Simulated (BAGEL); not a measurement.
# HOF (hypofluorous acid): HF/aug-cc-pVTZ (density fitting with cc-pvqz-jkfit)

What is the energy change on altering one bond length of HOF (hypofluorous acid) at HF/aug-cc-pVTZ (density fitting with cc-pvqz-jkfit)? 

The results are computed with BAGEL 1.2.2.

7 further runs of the same task are left out: 7 set aside as unsound or not needed.

**Measured values to compare with.**

NIST CCCBDB; in doubt, as an older value, an estimate or one at odds with other calculations quotes, for the gas: dipole moment 2.23 D.

The results are compared with them further down.

### Step 1. Starting point

The species is HOF (3 atoms), meant as a singlet with charge 0. SMILES: `OF`. The coordinates come from a PBE0-D4/def2-TZVP relaxation.

Bond lengths: O1–F2 1.406 Å, O1–H3 0.969 Å. Angles: F2–O1–H3 99.1°.

### Step 2. The energy at HF/aug-cc-pVTZ (density fitting with cc-pvqz-jkfit)

Input file input.json:

```json
{ "bagel" : [

{
  "title" : "molecule",
  "basis" : "aug-cc-pvtz.json",
  "df_basis" : "cc-pvqz-jkfit",
  "angstrom" : "true",
  "geometry" : [
    { "atom" : "O", "xyz" : [       0.430590,      -0.210340,       0.216330 ] },
    { "atom" : "F", "xyz" : [      -0.221910,       1.014620,      -0.010980 ] },
    { "atom" : "H", "xyz" : [      -0.208690,      -0.804280,      -0.205350 ] }
  ]
},

{
  "title" : "hf",
  "charge" : 0
},

{
  "title" : "print",
  "file" : "orbitals.molden",
  "orbitals" : "true"
}

]}
```

The basis set aug-cc-pVTZ is read from a file made from the Basis Set Exchange's data (not shown).

The run is started by

```sh
$ BAGEL_NUM_THREADS=1 BAGEL input.json > input.out
```

Output:

```text
* using 1 threads per process

  ===============================================================
  ===============================================================

  *** Geometry ***

  { "atom" : "O", "xyz" : [      0.813697,     -0.397485,      0.408804 ] },
  { "atom" : "F", "xyz" : [     -0.419349,      1.917354,     -0.020749 ] },
  { "atom" : "H", "xyz" : [     -0.394367,     -1.519869,     -0.388055 ] },

  Number of auxiliary basis functions:      263

  Since a DF basis is specified, we compute 2- and 3-index integrals:
    o Being stored without compression. Storage requirement is 0.028 GB

  Number of basis functions:      115
  Number of electrons      :       18

    * METHOD: MOLECULE                             0.08

  *** RHF ***

  === Nuclear Repulsion ===
    34.0627011079

      * DIIS with orbital gradients will be used.

  === RHF iteration (aug-cc-pvtz.json) ===
      0       -174.72061565          0.01310158           0.02
      1       -174.78834149          0.00705507           0.02
      2       -174.80845326          0.00135188           0.02
      3       -174.80917007          0.00077291           0.02
      4       -174.80937964          0.00016079           0.02
      5       -174.80939827          0.00006866           0.02
      6       -174.80940263          0.00002447           0.02
      7       -174.80940331          0.00000836           0.02
      8       -174.80940337          0.00000403           0.02
      9       -174.80940339          0.00000200           0.02
     10       -174.80940339          0.00000097           0.02
     11       -174.80940339          0.00000035           0.02
     12       -174.80940339          0.00000008           0.02
     13       -174.80940339          0.00000003           0.02
     14       -174.80940339          0.00000001           0.02
    * SCF iteration converged.

    * Permanent dipole moment:
           (    0.329316,     0.719435,     0.263079) a.u.

    * METHOD: HF                                   0.42

    * METHOD: PRINT                                0.02

  ===============================================================
```

Run time: 0.7 s. Hardware: 1 thread of Arm Neoverse V2, shared host.

### Step 3. The distorted shape, same level

Input file hf.json:

```json
{ "bagel" : [

{
  "title" : "molecule",
  "basis" : "aug-cc-pvtz.json",
  "df_basis" : "cc-pvqz-jkfit",
  "angstrom" : "true",
  "geometry" : [
    { "atom" : "O", "xyz" : [       0.526465,      -0.121265,       0.279571 ] },
    { "atom" : "F", "xyz" : [      -0.126035,       1.103695,       0.052261 ] },
    { "atom" : "H", "xyz" : [      -0.208690,      -0.804280,      -0.205350 ] }
  ]
},

{ "title" : "hf" },

{ "title" : "print", "file" : "orbitals.molden", "orbitals" : "true" }

]}
```

The basis set aug-cc-pVTZ is read from a file made from the Basis Set Exchange's data (not shown).

The run is started by

```sh
$ BAGEL_NUM_THREADS=1 BAGEL hf.json > hf.out
```

Output:

```text
* using 1 threads per process

  ===============================================================
  ===============================================================

  *** Geometry ***

  { "atom" : "O", "xyz" : [      0.994875,     -0.229158,      0.528313 ] },
  { "atom" : "F", "xyz" : [     -0.238172,      2.085681,      0.098759 ] },
  { "atom" : "H", "xyz" : [     -0.394367,     -1.519869,     -0.388055 ] },

  Number of auxiliary basis functions:      263

  Since a DF basis is specified, we compute 2- and 3-index integrals:
    o Being stored without compression. Storage requirement is 0.028 GB

  Number of basis functions:      115
  Number of electrons      :       18

    * METHOD: MOLECULE                             0.08

  *** RHF ***

  === Nuclear Repulsion ===
    33.3609564735

      * DIIS with orbital gradients will be used.

  === RHF iteration (aug-cc-pvtz.json) ===
      0       -174.68952116          0.01359874           0.02
      1       -174.76231615          0.00779597           0.02
      2       -174.78748235          0.00139611           0.02
      3       -174.78838963          0.00086141           0.02
      4       -174.78868199          0.00021931           0.02
      5       -174.78872066          0.00008777           0.02
      6       -174.78872826          0.00002865           0.02
      7       -174.78872919          0.00001079           0.02
      8       -174.78872929          0.00000525           0.02
      9       -174.78872932          0.00000268           0.02
     10       -174.78872933          0.00000135           0.02
     11       -174.78872933          0.00000045           0.02
     12       -174.78872933          0.00000012           0.02
     13       -174.78872933          0.00000004           0.02
     14       -174.78872933          0.00000001           0.02
     15       -174.78872933          0.00000001           0.02
    * SCF iteration converged.

    * Permanent dipole moment:
           (    0.374188,     0.777203,     0.294461) a.u.

    * METHOD: HF                                   0.44

    * METHOD: PRINT                                0.02

  ===============================================================
```

Run time: 0.72 s. Hardware: 1 thread of Arm Neoverse V2, shared host.

### Step 4. Outcome

At HF/aug-cc-pVTZ (density fitting with cc-pvqz-jkfit):

| quantity | value |
| --- | --- |
| first shape: total energy | -174.80940 Eh |
| first shape: dipole moment | 2.12 D |
| first shape: HOMO energy | -14.74 eV |
| first shape: LUMO energy | 0.79 eV |
| first shape: HOMO–LUMO gap | 15.53 eV |
| distorted shape: total energy | -174.78873 Eh |
| distorted shape: dipole moment | 2.32 D |
| distorted shape: HOMO energy | -14.56 eV |
| distorted shape: LUMO energy | 0.69 eV |
| distorted shape: HOMO–LUMO gap | 15.25 eV |
| energy change with the O1–H3 bond stretched from 0.969 to 1.115 Å | 0.563 eV |

In words: With the O1–H3 bond stretched from 0.969 to 1.115 Å the energy rises by 0.56 eV (54.3 kJ/mol). The first shape isn't relaxed at this level, so the change isn't measured from a minimum. Experiment gives 2.23 D for the dipole moment (NIST CCCBDB; in doubt, as an older value, an estimate or one at odds with other calculations), so the computed value is 0.11 D (5 %) too low.
